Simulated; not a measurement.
According to DFT-LDA with PAW potentials, Pb in the fcc (Cu type) structure (Fm-3m) relaxes to a = 4.882 Å. Pb has 12 nearest neighbours from 3.45 Å (cuboctahedral).

Electronic character: metallic (no gap).

Measured, for comparison: a (Å) 4.902 [static lattice; 0 K; as given in Gábor I. Csonka, John P. Perdew, Adrienn Ruzsinszky et al., Physical Review B (2009), arXiv:0903.4037] against 4.882. The calculation is for a static lattice.

Symmetry was held in the LDA relaxation. Spin–orbit coupling is left out wherever it is not named.

Potentials: the earlier of the program's two PAW sets. The files were generated under PBE; for other functionals the program regenerates the frozen cores, and for LDA and PBEsol the local potential too.
